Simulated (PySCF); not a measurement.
**CH4O (methanol): PBE/STO-3G**

Aim: the vertical ionisation energy of CH4O (methanol) at PBE/STO-3G, from 2 runs. Input form: a Python script.

The results are computed with PySCF 2.14.0.

6 further runs of the same task are left out: 6 set aside as unsound or not needed.

**The experiment to reproduce.**

NIST CCCBDB quotes, for the gas: vertical ionisation energy 10.96 eV.

How close the calculation comes is told below.

### 1 The system as given

The species is CH4O (6 atoms), meant as a singlet with charge 0. SMILES: `CO`. The shape is that of a PBE0-D4/def2-TZVP optimisation.

Bond lengths: C1–O2 1.409 Å, C1–H3 1.090 Å, C1–H4 1.097 Å, C1–H5 1.097 Å, O2–H6 0.959 Å. Angles: C1–O2–H6 108.5°, O2–C1–H3 107.0°, O2–C1–H4 112.4°, O2–C1–H5 112.4°, H3–C1–H4 108.1°, H3–C1–H5 108.1°, H4–C1–H5 108.6°.

### 2 A single-point energy at PBE/STO-3G

Contents of start.xyz:

```xyz
6
CH4O
C     -0.088400    -0.207400    -0.275700
O     -0.165000     0.316500     1.030100
H     -0.864700    -0.968400    -0.360900
H      0.878800    -0.683600    -0.479200
H     -0.272700     0.554400    -1.043400
H      0.512100     0.988500     1.129100
```

Contents of job.py:

```python
from pyscf import gto, dft

mol = gto.Mole()
mol.atom = 'start.xyz'
mol.verbose = 3
mol.charge = 0
mol.basis = 'sto-3g'
mol.max_memory = 1860
mol.spin = 0
mol.build()

calc0 = dft.RKS(mol)
calc0.xc = 'pbe'
calc0.grids.level = 5
calc0.conv_tol = 1e-10
calc0.kernel()
if not calc0.converged:
    calc0 = calc0.newton().run(calc0.mo_coeff, calc0.mo_occ)

e_tot = calc0.e_tot
print('E = %.10f Eh' % e_tot)
```

The run is started by

```
$ OMP_NUM_THREADS=1 python job.py
```

Standard output:

```text
converged SCF energy = -114.027714820659
E = -114.0277148207 Eh
```

It took 2.1 s on 1 thread of Arm Neoverse V1, shared host; peak memory 0.18 GiB.

### 3 The doublet cation

Contents of run.py:

```python
from pyscf import gto, dft

mol = gto.M(
    atom=[
    ('C', (-0.088400, -0.207400, -0.275700)),
    ('O', (-0.165000, 0.316500, 1.030100)),
    ('H', (-0.864700, -0.968400, -0.360900)),
    ('H', (0.878800, -0.683600, -0.479200)),
    ('H', (-0.272700, 0.554400, -1.043400)),
    ('H', (0.512100, 0.988500, 1.129100)),
],
    spin=1,
    max_memory=1860,
    verbose=3,
    basis='sto-3g',
    charge=1,
)

ks = dft.UKS(mol, xc='pbe')
ks.grids.level = 5
ks.conv_tol = 1e-10
ks.kernel()
if not ks.converged:
    ks = ks.newton().run(ks.mo_coeff, ks.mo_occ)

e_final = ks.e_tot
print('Final energy', e_final)
```

The run is started by

```
$ OMP_NUM_THREADS=1 python run.py
```

Standard output:

```text
converged SCF energy = -113.725196032607  <S^2> = 0.75141087  2S+1 = 2.0014104
Final energy -113.72519603260685
```

Run time: 3.6 s. Hardware: 1 thread of Arm Neoverse V1, shared host; peak memory 0.18 GiB.

### 4 Results

Level: PBE/STO-3G.

| quantity | value |
| --- | --- |
| singlet CH4O: total energy | -114.02771 Eh |
| singlet CH4O: dipole moment | 1.32 D |
| singlet CH4O: HOMO energy | -1.97 eV |
| singlet CH4O: LUMO energy | 7.77 eV |
| singlet CH4O: HOMO–LUMO gap | 9.74 eV |
| doublet cation: total energy | -113.72520 Eh |
| doublet cation: HOMO energy (highest over α and β) | -15.87 eV |
| doublet cation: LUMO energy (lowest over α and β) | -14.05 eV |
| doublet cation: ⟨S²⟩ | 0.751 |
| vertical ionisation energy (to the doublet cation) | 8.232 eV |

Removing an electron at fixed nuclei costs 8.23 eV (190 kcal/mol). −ε(HOMO) before ionisation, 1.97 eV, is 6.26 eV below this ionisation energy. The measured vertical value is 10.96 eV (NIST CCCBDB): this level is 2.73 eV (25 %) too low. In a minimal basis such a difference can be off by several eV, whatever the method. Mulliken charges (singlet CH4O) run from -0.27 on O2 to +0.20 on H6; they depend strongly on the basis.
